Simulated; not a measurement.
With the unnamed program at the LDA level (PAW), CdCl2 in the trigonal phase (R-3m; Cd on 3a, Cl on 6c) relaxes to a = 3.767 Å, c = 17.011 Å. Cd has 6 nearest neighbours from 2.59 Å (octahedral); Cl has 3 nearest neighbours from 2.59 Å (trigonal pyramidal). Against the elements it lies at -1.07 eV/atom, with no fitted shifts.

It is gapped at this level: 3.33 eV (indirect). The valence maximum lies at F and the conduction minimum at Γ. The screened hybrid HSE06 puts the gap at 5.10 eV. Gap from LDA with spin–orbit coupling: 3.32 eV. The electron mass is 0.32, 0.32, 0.34 mₑ (principal values).

The bulk modulus is 20.5 GPa. The relaxed-ion elastic constants in GPa are C11 = 62.8, C12 = 24.5, C13 = 13.0, C14 = -1.6, C33 = 24.6, C44 = 6.7. The elastic constants imply a Debye temperature near 189 K. Perturbation theory gives ε∞ = 3.94 (xx = yy), 3.32 (zz). Born charges are Cd +2.27, Cl -1.14 e. Bader charges are Cd +1.06, Cl -0.53 e.

Measured, for comparison: gap (eV) 5.70 [compiled measured gap; temperature not stated; as given in Manish Kothakonda, Aaron D. Kaplan, Eric B. Isaacs et al., ACS Materials Au (2022), arXiv:2208.02841] against 3.33 (3.32 with spin–orbit coupling); HSE06 5.10. The calculation is for a static lattice.

The workflow started from a Materials Project entry (that database holds measured and hypothetical structures alike); the Crystallography Open Database files this formula in space group No. 166, but the cells were not matched. Its standing as an ambient phase is unchecked. The cell was relaxed with LDA under the symmetry of its start; whether a distortion lowers the energy is not shown. A crystal of weakly bound layers computed without a dispersion correction: the cell and the soft elastic constants depend strongly on that. The references are the lowest solids computed at this level, not always the standard phases (solids in place of the gases). Spin–orbit coupling is left out wherever it is not named.

Potentials: the later of the program's two PAW sets.
